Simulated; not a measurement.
System: tetradymite Bi2Se3. Method: r²SCAN+rVV10 (PAW).

Settings: plane-wave cutoff 560 eV, 10×10×10 k mesh, Fermi–Dirac smearing 0.01 eV, scalar-relativistic PAW data made under PBE.

Properties against volume:

Shape and atoms are relaxed at each volume.

| V (Å³/atom) | P (GPa) | direct gap at Γ (eV) | c (Å) | a (Å) |
|---|---|---|---|---|
| 27.881 | 1.58 | 0.450 | 28.563 | 4.112 |
| 28.462 | 0.70 | 0.522 | 28.913 | 4.129 |
| 29.043 | 0.00 | 0.601 | 29.288 | 4.144 |
| 29.623 | -0.54 | 0.687 | 29.695 | 4.157 |
| 30.204 | -0.91 | 0.784 | 30.167 | 4.164 |

A straight line through the gaps at Γ against ln V gives a volume deformation potential dE_g(Γ)/d ln V of 4.2 eV: without spin–orbit coupling, the gap at Γ narrows under compression.

Measured, for comparison: band gap 0.3 eV (temperature not stated, no zero-point or thermal correction; as tabulated in Park and Ryu (2016), arXiv:1610.06451).

Spin–orbit coupling is not included; in Bi2Se3, a topological insulator, it inverts the bands at Γ. Neither the size of the gap at Γ nor the sign of its change with volume need therefore carry over to the real material, and the measured gap is no direct test of these values.
